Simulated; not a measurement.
With the unnamed program at the PBEsol level (PAW), SrTiO3 in the cubic perovskite structure (Pm-3m) relaxes to a = 3.891 Å. Sr has 12 nearest neighbours from 2.75 Å (cuboctahedral); Ti has 6 nearest neighbours from 1.95 Å (octahedral). Its formation energy from the elements is -3.21 eV/atom, with no fitted shifts.

It is gapped at this level: 1.86 eV (indirect). The valence maximum lies at R and the conduction minimum at Γ. HSE06 on the same cell gives 3.36 eV. Gap from PBEsol with spin–orbit coupling: 1.84 eV.

The bulk modulus is 186 GPa. The relaxed-ion elastic constants in GPa are C11 = 351, C12 = 104, C44 = 114. The elastic constants imply a Debye temperature near 693 K. Perturbation theory gives ε∞ = 6.31. Born charges are Sr +2.56, Ti +7.31, O -3.29 e. The phonon dispersion is unstable, down to 86i cm⁻¹. Without the LO–TO term the highest mode at Γ lies at 66.2 meV.

Measured, for comparison: gap (eV) 3.59 [indirect; static lattice; as given in Anna Miglio, Véronique Brousseau-Couture, Emile Godbout et al., npj Computational Materials (2020), arXiv:2011.12765] against 1.86 (1.84 with spin–orbit coupling); HSE06 3.36; a (Å) 3.890 [0 K or low temperature; 0 K; as given in D. I. Bilc, R. Orlando, R. Shaltaf et al., Physical Review B (2008), arXiv:0805.0753] against 3.891; ε∞ 5.20 [temperature not stated; as given in Aleksandr Pishtshev, Physica B Condensed Matter (2010), arXiv:1006.0353] against 6.31. The calculation is for a static lattice.

The cell was relaxed with PBEsol under the symmetry of its start. No spin polarisation was allowed. The references are the lowest solids computed at this level, not always the standard phases (solids in place of the gases). Scalar-relativistic: spin–orbit coupling is off unless named, which matters more the heavier the elements.

Potentials: the earlier of the program's two PAW sets. The files were generated under PBE; for other functionals the program regenerates the frozen cores, and for LDA and PBEsol the local potential too.
